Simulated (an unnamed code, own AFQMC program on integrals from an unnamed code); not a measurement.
**B2 (singlet): AFQMC on the coupled-cluster ladder, cc-pVDZ**

How near does AFQMC come to the top of the ladder for B2 (singlet)?

Program: unnamed code, Gaussian basis, and an in-house AFQMC program on its integrals; all values are calculated. Level of theory: cc-pVDZ, frozen cores. These are calculated values, not measurements.

The runs, in order: Full CI; PBE (unrestricted); CCSD(T) on RHF; Full CI in the symmetry of the determinant; r2SCAN (unrestricted); PBE0 (unrestricted); B3LYP (unrestricted); Full CI; CCSDT(Q) on RHF; wB97M-V (unrestricted); B2PLYP (unrestricted); CCSDTQ on RHF; CCSD(T) on RHF; CCSD(T) on RHF; PBE (unrestricted); r2SCAN (unrestricted); PBE0 (unrestricted); B3LYP (unrestricted); wB97M-V (unrestricted); B2PLYP (unrestricted); Phaseless AFQMC, CISD trial on RHF; Phaseless AFQMC, single-determinant trial on RHF; Free-projection AFQMC, CISD trial on RHF; UHF; CCSD(T) on UHF; Full CI; Full CI (triplet); CCSDTQ on UHF; Phaseless AFQMC, CISD trial on UHF; Phaseless AFQMC, single-determinant trial on UHF; Free-projection AFQMC, CISD trial on UHF; Free-projection AFQMC, CID trial on UHF.

4 further runs of the same task are left out: 1 for a known fault of the program, 3 that didn't finish.

**1. The geometry**

The geometry is a PBE0/def2-TZVP stationary point (not a proven minimum).

2 atoms, charge 0, spin multiplicity 1.

Atoms are counted from 1 here; the program's logs count them from 0.

Bond lengths: B1–B2 1.641 Å.

**2. Full CI**

File in.yaml:

```yaml
crystal:
  periodic: [false, false, false]
  atoms:
    - {symbol: B, position_ang: [0.000000, 0.000000, 0.000000]}
    - {symbol: B, position_ang: [0.000000, 0.000000, 1.640578]}
basis:
  gaussian: {orbitals: cc-pVDZ}
correlation: {method: fci, electrons: outside_noble_gas}
```

Command:

```console
$ dft run in.yaml --threads 1 --pin off --events-out ev --progress --plain --max-ram 16896MiB --backend cuda --devices 0, --max-vram 18GiB
```

The program printed, shortened:

```text
Functional definition: HF
  name "HF"
  cite "Fock, Z. Phys. 61, 126 (1930) doi:10.1007/BF01340294"
  parent pbe
[...]
486 factors; integrals over basis functions are off by at most 2.2e-7 eV
[...]
mean field -1334.93710301 eV, -49.0580336827 hartree, gradient 1.1e-6 eV, S^2 0.000000; 10 other end points of the search recorded, 0 dependent functions left out; unrestricted orbitals would lower it
[...]
determinant -1334.92299296 eV, -49.0575151481 hartree, with singles and doubles -1338.84098893 eV, -49.2014988441 hartree
determinant -1334.39196643 eV, -49.0380002829 hartree, with singles and doubles -1339.60179293 eV, -49.2294578754 hartree
unrestricted determinant -1336.60677728 eV, -49.1193930805 hartree, S^2 1.4479
2 core orbitals not correlated: weight in the atoms' cores, before any rotation towards them, 1.000 or more for the frozen orbitals, at most 0.000 for the correlated occupied ones
reference -1334.92299296 eV, -49.0575151481 hartree; 3, 3 occupied and 23, 23 virtual orbitals, 486 factors
state -1340.20990730 eV, -49.2518056665 hartree
2 core orbitals not correlated: weight in the atoms' cores, before any rotation towards them, 1.000 or more for the frozen orbitals, at most 0.000 for the correlated occupied ones
state -1340.21299855 eV, -49.2519192676 hartree
Total energy: -1340.21299855 eV, -49.2519192676 hartree
```

Run time: 37 s. Hardware: 1 × NVIDIA H100 80GB HBM3 with 1 thread of AMD EPYC 7R13 (Zen 3), shared host.

From the report: 844,672 determinants, symmetry B1g.

**3. PBE (unrestricted)**

Edit in.yaml of step 2 so:

```diff
@@ -7,2 +7,4 @@
   gaussian: {orbitals: cc-pVDZ}
-correlation: {method: fci, electrons: outside_noble_gas}
+magnetization: {spin_polarized: true, initial_magnetization: 0}
+hamiltonian: {xc: {name: PBE}}
+output: {orbitals: {seedname: orbitals}}
```

Command:

```console
$ dft run in.yaml --threads 1 --pin off --events-out ev --progress --plain --max-ram 5632MiB --backend cpu
```

The program printed, shortened:

```text
Functional definition: PBE
  name "PBE"
  cite "Perdew, Burke & Ernzerhof, Phys. Rev. Lett. 77, 3865 (1996) doi:10.1103/PhysRevLett.77.3865"
  parent pbe
[...]
308 factors; their error is unknown
[...]
mean field -1342.34577727 eV, -49.3302974402 hartree, gradient 5.8e-6 eV, S^2 1.416650; 17 other end points of the search recorded, 0 dependent functions left out
reference -1342.34580299 eV, -49.3302983853 hartree; 5, 5 occupied and 23, 23 virtual orbitals, 308 factors
Total energy: -1342.34580299 eV, -49.3302983853 hartree
```

Wall time 2 s (1 thread of AMD EPYC 7R13 (Zen 3), shared host).

From the report: ⟨S²⟩ of the determinant 1.417 (pure singlet: 0.00). The determinant is far from a pure spin state, so its energy mixes those of several spin states (harmless only where they are near-degenerate, as at dissociation).

**4. CCSD(T) on RHF**

File in.yaml:

```yaml
crystal:
  periodic: [false, false, false]
  atoms:
    - {symbol: B, position_ang: [0.000000, 0.000000, 0.000000]}
    - {symbol: B, position_ang: [0.000000, 0.000000, 1.640578]}
basis:
  gaussian: {orbitals: cc-pVDZ}
magnetization: {spin_polarized: false}
correlation: {method: ccsd_t, electrons: outside_noble_gas, hamiltonian_folder: ham}
```

Command:

```console
$ dft run in.yaml --threads 1 --pin off --events-out ev --progress --plain --max-ram 16896MiB --backend cuda --devices 0, --max-vram 18GiB
```

The program printed, shortened:

```text
Functional definition: HF
  name "HF"
  cite "Fock, Z. Phys. 61, 126 (1930) doi:10.1007/BF01340294"
  parent pbe
[...]
266 factors; integrals over basis functions are off by at most 1.4e-3 eV
[...]
mean field -1334.93710598 eV, -49.0580337918 hartree, gradient 1.1e-6 eV, S^2 0.000000; 11 other end points of the search recorded, 0 dependent functions left out; unrestricted orbitals would lower it
[...]
reference -1334.39196673 eV, -49.0380002941 hartree; 3, 3 occupied and 23, 23 virtual orbitals, 266 factors
second order -4.17887156 eV of doubles, -0.00000000 eV of singles
cycle   1  -5.21079320 eV  change   -9.7e-4 eV  update   3.6e-3
[...]
cycle  11  -5.21311552 eV  change   -3.2e-6 eV  update   1.4e-6
perturbative correction -0.39732532 eV, -0.0146014362 hartree
Total energy: -1340.00240758 eV, -49.2441801922 hartree
```

Wall time 3.2 s (1 × NVIDIA H100 80GB HBM3 with 1 thread of AMD EPYC 7R13 (Zen 3), shared host).

From the report: correlation -5.6104 eV; T1 0.039; largest double amplitude 0.29.

This run also writes the integrals to the folder ham.

**5. Full CI in the symmetry of the determinant**

File in.yaml:

```yaml
crystal:
  periodic: [false, false, false]
  atoms:
    - {symbol: B, position_ang: [0.000000, 0.000000, 0.000000]}
    - {symbol: B, position_ang: [0.000000, 0.000000, 1.640578]}
basis:
  gaussian: {orbitals: cc-pVDZ, occupation: {up: {"Ag": 2, "B1u": 2, "B3u": 1}, down: {"Ag": 2, "B1u": 2, "B3u": 1}}}
correlation: {method: fci, electrons: outside_noble_gas}
```

The command is unchanged.

The program printed, shortened:

```text
Functional definition: HF
  name "HF"
  cite "Fock, Z. Phys. 61, 126 (1930) doi:10.1007/BF01340294"
  parent pbe
[...]
486 factors; integrals over basis functions are off by at most 2.2e-7 eV
[...]
mean field -1334.39196643 eV, -49.0380002829 hartree, gradient 1.1e-6 eV, S^2 0.000000; 0 other end points of the search recorded, 0 dependent functions left out; unrestricted orbitals would lower it
[...]
unrestricted determinant -1336.97810651 eV, -49.1330391779 hartree, S^2 1.9126
2 core orbitals not correlated: weight in the atoms' cores, before any rotation towards them, 1.000 or more for the frozen orbitals, at most 0.000 for the correlated occupied ones
reference -1334.39196643 eV, -49.0380002829 hartree; 3, 3 occupied and 23, 23 virtual orbitals, 486 factors
state -1340.21299848 eV, -49.2519192653 hartree
Total energy: -1340.21299848 eV, -49.2519192653 hartree
```

Run time: 2.5 s. Hardware: 1 × NVIDIA H100 80GB HBM3 with 1 thread of AMD EPYC 7R13 (Zen 3), shared host.

From the report: 845,472 determinants, symmetry Ag.

**6. r2SCAN (unrestricted)**

File in.yaml:

```yaml
crystal:
  periodic: [false, false, false]
  atoms:
    - {symbol: B, position_ang: [0.000000, 0.000000, 0.000000]}
    - {symbol: B, position_ang: [0.000000, 0.000000, 1.640578]}
basis:
  gaussian: {orbitals: cc-pVDZ}
magnetization: {spin_polarized: true, initial_magnetization: 0}
hamiltonian: {xc: {name: r2SCAN}}
```

Command:

```console
$ dft run in.yaml --threads 1 --pin off --events-out ev --progress --plain --max-ram 5632MiB --backend cpu
```

The program printed, shortened:

```text
Functional definition: r2SCAN
  name "r2SCAN"
  cite "Furness, Kaplan, Ning, Perdew & Sun, J. Phys. Chem. Lett. 11, 8208 (2020) doi:10.1021/acs.jpclett.0c02405"
  cite "Furness, Kaplan, Ning, Perdew & Sun, J. Phys. Chem. Lett. 11, 9248 (2020) doi:10.1021/acs.jpclett.0c03077"
  parent r2scan
[...]
308 factors; their error is unknown
[...]
mean field -1343.88510344 eV, -49.3868666334 hartree, gradient 2.5e-5 eV, S^2 1.689085; 13 other end points of the search recorded, 0 dependent functions left out
reference -1343.88511211 eV, -49.3868669520 hartree; 5, 5 occupied and 23, 23 virtual orbitals, 308 factors
Total energy: -1343.88511211 eV, -49.3868669520 hartree
```

Wall time 4 s (1 thread of AMD EPYC 7R13 (Zen 3), shared host).

From the report: ⟨S²⟩ of the determinant 1.689 (pure singlet: 0.00). The determinant is far from a pure spin state, so its energy mixes those of several spin states (harmless only where they are near-degenerate, as at dissociation).

**7. PBE0 (unrestricted)**

Edit in.yaml of step 6 so:

```diff
@@ -8,2 +8,3 @@
 magnetization: {spin_polarized: true, initial_magnetization: 0}
-hamiltonian: {xc: {name: r2SCAN}}
+hamiltonian: {xc: {name: PBE0}}
+output: {orbitals: {seedname: orbitals}}
```

The command is unchanged.

The program printed, shortened:

```text
Functional definition: PBE0
  name "PBE0"
  cite "Adamo & Barone, J. Chem. Phys. 110, 6158 (1999) doi:10.1063/1.478522"
  cite "Perdew, Burke & Ernzerhof, Phys. Rev. Lett. 77, 3865 (1996) doi:10.1103/PhysRevLett.77.3865"
  parent pbe
[...]
266 factors; integrals over basis functions are off by at most 1.4e-3 eV
[...]
mean field -1342.53046743 eV, -49.3370846782 hartree, gradient 1.9e-5 eV, S^2 1.638286; 15 other end points of the search recorded, 0 dependent functions left out
reference -1342.53048663 eV, -49.3370853840 hartree; 5, 5 occupied and 23, 23 virtual orbitals, 266 factors
Total energy: -1342.53048663 eV, -49.3370853840 hartree
```

It took 1.7 s on 1 thread of AMD EPYC 7R13 (Zen 3), shared host.

From the report: ⟨S²⟩ of the determinant 1.638 (pure singlet: 0.00). The determinant is far from a pure spin state, so its energy mixes those of several spin states (harmless only where they are near-degenerate, as at dissociation).

**8. B3LYP (unrestricted)**

Edit in.yaml of step 7 so:

```diff
@@ -8,3 +8,2 @@
 magnetization: {spin_polarized: true, initial_magnetization: 0}
-hamiltonian: {xc: {name: PBE0}}
-output: {orbitals: {seedname: orbitals}}
+hamiltonian: {xc: {name: B3LYP}}
```

The command is unchanged.

The program printed, shortened:

```text
Functional definition: B3LYP
  name "B3LYP"
  cite "Stephens, Devlin, Chabalowski & Frisch, J. Phys. Chem. 98, 11623 (1994) doi:10.1021/j100096a001"
  cite "Becke, Phys. Rev. A 38, 3098 (1988) doi:10.1103/PhysRevA.38.3098"
  cite "Lee, Yang & Parr, Phys. Rev. B 37, 785 (1988) doi:10.1103/PhysRevB.37.785"
  cite "Vosko, Wilk & Nusair, Can. J. Phys. 58, 1200 (1980) doi:10.1139/p80-159"
[...]
266 factors; integrals over basis functions are off by at most 1.4e-3 eV
[...]
mean field -1344.64697695 eV, -49.4148649685 hartree, gradient 1.1e-5 eV, S^2 1.529342; 21 other end points of the search recorded, 0 dependent functions left out
reference -1344.64713787 eV, -49.4148708821 hartree; 5, 5 occupied and 23, 23 virtual orbitals, 266 factors
Total energy: -1344.64713787 eV, -49.4148708821 hartree
```

Wall time 2.5 s (1 thread of AMD EPYC 7R13 (Zen 3), shared host).

From the report: ⟨S²⟩ of the determinant 1.529 (pure singlet: 0.00). The determinant is far from a pure spin state, so its energy mixes those of several spin states (harmless only where they are near-degenerate, as at dissociation).

**9. Full CI**

File in.yaml:

```yaml
hamiltonian:
  integrals:
    folder: ../ham
correlation: {method: fci}
```

Command:

```console
$ dft run in.yaml --threads 1 --pin off --events-out ev --progress --plain --max-ram 16896MiB --backend cuda --devices 0, --max-vram 18GiB
```

The program printed:

```text
Functional definition: HF
  name "HF"
  cite "Fock, Z. Phys. 61, 126 (1930) doi:10.1007/BF01340294"
  parent pbe
  exchange = exact_x
  correlation = 0
reference -1334.39196673 eV, -49.0380002941 hartree; 3, 3 occupied and 23, 23 virtual orbitals, 266 factors
state -1340.21299520 eV, -49.2519191445 hartree
Total energy: -1340.21299520 eV, -49.2519191445 hartree
```

Wall time 6 s (1 × NVIDIA H100 80GB HBM3 with 1 thread of AMD EPYC 7R13 (Zen 3), shared host).

From the report: 844,672 determinants.

**10. CCSDT(Q) on RHF**

File in.yaml:

```yaml
crystal:
  periodic: [false, false, false]
  atoms:
    - {symbol: B, position_ang: [0.000000, 0.000000, 0.000000]}
    - {symbol: B, position_ang: [0.000000, 0.000000, 1.640578]}
basis:
  gaussian: {orbitals: cc-pVDZ}
magnetization: {spin_polarized: false}
correlation: {method: ccsdt_q, electrons: outside_noble_gas}
```

Same command.

The program printed, shortened:

```text
Functional definition: HF
  name "HF"
  cite "Fock, Z. Phys. 61, 126 (1930) doi:10.1007/BF01340294"
  parent pbe
[...]
486 factors; integrals over basis functions are off by at most 2.2e-7 eV
[...]
mean field -1334.93710301 eV, -49.0580336827 hartree, gradient 1.1e-6 eV, S^2 0.000000; 11 other end points of the search recorded, 0 dependent functions left out; unrestricted orbitals would lower it
[...]
reference -1334.39196643 eV, -49.0380002829 hartree; 3, 3 occupied and 23, 23 virtual orbitals, 486 factors
second order -4.17888388 eV of doubles, -0.00000000 eV of singles
cycle   1  -4.59641694 eV  change   -4.2e-1 eV  update   1.4e-1
[...]
cycle  25  -5.67593801 eV  change   7.1e-10 eV  update   5.5e-7
perturbative correction -0.09007102 eV, -0.0033100488 hartree
Total energy: -1340.15797546 eV, -49.2498972065 hartree
```

Run time: 2.1 s. Hardware: 1 × NVIDIA H100 80GB HBM3 with 1 thread of AMD EPYC 7R13 (Zen 3), shared host.

From the report: correlation -5.7660 eV; T1 0.039; largest double amplitude 0.43.

**11. wB97M-V (unrestricted)**

File in.yaml:

```yaml
crystal:
  periodic: [false, false, false]
  atoms:
    - {symbol: B, position_ang: [0.000000, 0.000000, 0.000000]}
    - {symbol: B, position_ang: [0.000000, 0.000000, 1.640578]}
basis:
  gaussian: {orbitals: cc-pVDZ}
magnetization: {spin_polarized: true, initial_magnetization: 0}
hamiltonian: {xc: {name: wB97M-V}}
output: {orbitals: {seedname: orbitals}}
```

Command:

```console
$ dft run in.yaml --threads 1 --pin off --events-out ev --progress --plain --max-ram 5632MiB --backend cpu
```

The program printed, shortened:

```text
Functional definition: wB97M-V
  name "wB97M-V"
  cite "Mardirossian & Head-Gordon, J. Chem. Phys. 144, 214110 (2016) doi:10.1063/1.4952647"
  cite "Becke, J. Chem. Phys. 107, 8554 (1997) doi:10.1063/1.475007"
  cite "Vydrov & Van Voorhis, J. Chem. Phys. 133, 244103 (2010) doi:10.1063/1.3521275"
  # Of w^i u^j: cxij and so on, Table III.
[...]
  gx(w, u) = 1 - cx + cx01*u + cx10*w
[...]
266 factors; integrals over basis functions are off by at most 1.4e-3 eV
92 factors; integrals over basis functions are off by at most 6.0e-6 eV
[...]
mean field -1343.44174074 eV, -49.3705733546 hartree, gradient 3.4e-6 eV, S^2 1.551339; 13 other end points of the search recorded, 0 dependent functions left out
reference -1343.44176838 eV, -49.3705743704 hartree; 5, 5 occupied and 23, 23 virtual orbitals, 266 factors
Total energy: -1343.44176838 eV, -49.3705743704 hartree
```

It took 5.5 s on 1 thread of AMD EPYC 7R13 (Zen 3), shared host.

From the report: ⟨S²⟩ of the determinant 1.551 (pure singlet: 0.00). The determinant is far from a pure spin state, so its energy mixes those of several spin states (harmless only where they are near-degenerate, as at dissociation).

**12. B2PLYP (unrestricted)**

Edit in.yaml of step 11 so:

```diff
@@ -8,3 +8,3 @@
 magnetization: {spin_polarized: true, initial_magnetization: 0}
-hamiltonian: {xc: {name: wB97M-V}}
-output: {orbitals: {seedname: orbitals}}
+hamiltonian: {xc: {name: B2PLYP}}
+correlation: {electrons: outside_noble_gas}
```

Launched as before.

The program printed, shortened:

```text
Functional definition: B2PLYP
  name "B2PLYP"
  cite "Grimme, J. Chem. Phys. 124, 034108 (2006) doi:10.1063/1.2148954"
  cite "Becke, Phys. Rev. A 38, 3098 (1988) doi:10.1103/PhysRevA.38.3098"
  cite "Lee, Yang & Parr, Phys. Rev. B 37, 785 (1988) doi:10.1103/PhysRevB.37.785"
[...]
266 factors; integrals over basis functions are off by at most 1.4e-3 eV
[...]
mean field -1341.90848727 eV, -49.3142273290 hartree, gradient 2.2e-6 eV, S^2 1.763335; 11 other end points of the search recorded, 0 dependent functions left out
2 core orbitals not correlated: weight in the atoms' cores, before any rotation towards them, 1.000 or more for the frozen orbitals, at most 0.000 for the correlated occupied ones
reference -1341.90858746 eV, -49.3142310108 hartree; 3, 3 occupied and 23, 23 virtual orbitals, 266 factors
second order -3.23962202 eV of doubles, -0.00000000 eV of singles
Total energy: -1342.78328540 eV, -49.3463755674 hartree
```

Run time: 1.7 s. Hardware: 1 thread of AMD EPYC 7R13 (Zen 3), shared host.

From the report: ⟨S²⟩ of the determinant 1.763 (pure singlet: 0.00). The determinant is far from a pure spin state, so its energy mixes those of several spin states (harmless only where they are near-degenerate, as at dissociation).

**13. CCSDTQ on RHF**

File in.yaml:

```yaml
crystal:
  periodic: [false, false, false]
  atoms:
    - {symbol: B, position_ang: [0.000000, 0.000000, 0.000000]}
    - {symbol: B, position_ang: [0.000000, 0.000000, 1.640578]}
basis:
  gaussian: {orbitals: cc-pVDZ}
magnetization: {spin_polarized: false}
correlation: {method: ccsdtq, electrons: outside_noble_gas}
```

Command:

```console
$ dft run in.yaml --threads 1 --pin off --events-out ev --progress --plain --max-ram 16896MiB --backend cuda --devices 0, --max-vram 18GiB
```

The program printed, shortened:

```text
Functional definition: HF
  name "HF"
  cite "Fock, Z. Phys. 61, 126 (1930) doi:10.1007/BF01340294"
  parent pbe
[...]
486 factors; integrals over basis functions are off by at most 2.2e-7 eV
[...]
mean field -1334.93710301 eV, -49.0580336827 hartree, gradient 1.1e-6 eV, S^2 0.000000; 11 other end points of the search recorded, 0 dependent functions left out; unrestricted orbitals would lower it
[...]
reference -1334.39196643 eV, -49.0380002829 hartree; 3, 3 occupied and 23, 23 virtual orbitals, 486 factors
second order -4.17888388 eV of doubles, -0.00000000 eV of singles
cycle   1  -4.59641694 eV  change   -4.2e-1 eV  update   1.4e-1
[...]
cycle  11  -5.81220728 eV  change    4.5e-7 eV  update   1.0e-7
WARN: these amplitudes may be one of several solutions (largest doubles amplitude 0.94, level shift 0.00 eV)
Total energy: -1340.20417371 eV, -49.2515949609 hartree
```

Run time: 3.9 s. Hardware: 1 × NVIDIA H100 80GB HBM3 with 1 thread of AMD EPYC 7R13 (Zen 3), shared host.

From the report: correlation -5.8122 eV; T1 0.038; largest double amplitude 0.94. The report flags that the cluster equations may have other roots.

**14. CCSD(T) on RHF**

Edit in.yaml of step 13 so:

```diff
@@ -6,4 +6,4 @@
 basis:
-  gaussian: {orbitals: cc-pVDZ}
+  gaussian: {orbitals: def2-TZVPP}
 magnetization: {spin_polarized: false}
-correlation: {method: ccsdtq, electrons: outside_noble_gas}
+correlation: {method: ccsd_t, electrons: outside_noble_gas}
```

Launched as before.

The program printed, shortened:

```text
Functional definition: HF
  name "HF"
  cite "Fock, Z. Phys. 61, 126 (1930) doi:10.1007/BF01340294"
  parent pbe
[...]
392 factors; integrals over basis functions are off by at most 8.0e-4 eV
[...]
mean field -1335.21023303 eV, -49.0680710257 hartree, gradient 1.3e-7 eV, S^2 0.000000; 11 other end points of the search recorded, 0 dependent functions left out; unrestricted orbitals would lower it
[...]
reference -1334.55938385 eV, -49.0441527597 hartree; 3, 3 occupied and 57, 57 virtual orbitals, 392 factors
second order -4.78070558 eV of doubles, -0.00000000 eV of singles
cycle   1  -5.63488434 eV  change   -1.2e-1 eV  update   2.9e-2
[...]
cycle  13  -5.66887211 eV  change    3.9e-6 eV  update   3.9e-6
perturbative correction -0.48681022 eV, -0.0178899457 hartree
Total energy: -1340.71506618 eV, -49.2703699129 hartree
```

It took 4.7 s on 1 × NVIDIA H100 80GB HBM3 with 1 thread of AMD EPYC 7R13 (Zen 3), shared host.

From the report: correlation -6.1557 eV; T1 0.042; largest double amplitude 0.26.

**15. CCSD(T) on RHF**

Edit in.yaml of step 14 so:

```diff
@@ -6,3 +6,3 @@
 basis:
-  gaussian: {orbitals: def2-TZVPP}
+  gaussian: {orbitals: "def2-QZVPP.json"}
 magnetization: {spin_polarized: false}
```

Same command.

The program printed, shortened:

```text
Functional definition: HF
  name "HF"
  cite "Fock, Z. Phys. 61, 126 (1930) doi:10.1007/BF01340294"
  parent pbe
[...]
698 factors; integrals over basis functions are off by at most 1.3e-3 eV
[...]
mean field -1335.24962062 eV, -49.0695184930 hartree, gradient 2.3e-6 eV, S^2 0.000000; 11 other end points of the search recorded, 0 dependent functions left out; unrestricted orbitals would lower it
[...]
reference -1334.60475038 eV, -49.0458199489 hartree; 3, 3 occupied and 109, 109 virtual orbitals, 698 factors
second order -5.02773236 eV of doubles, -0.00000000 eV of singles
cycle   1  -5.75818014 eV  change   -1.8e-1 eV  update   3.5e-2
[...]
cycle  14  -5.82078770 eV  change   -4.7e-6 eV  update   5.5e-6
perturbative correction -0.51342696 eV, -0.0188680926 hartree
Total energy: -1340.93896504 eV, -49.2785980441 hartree
```

Run time: 4.8 s. Hardware: 1 × NVIDIA H100 80GB HBM3 with 1 thread of AMD EPYC 7R13 (Zen 3), shared host.

From the report: correlation -6.3342 eV; T1 0.042; largest double amplitude 0.26.

[end of part 1 of 3]
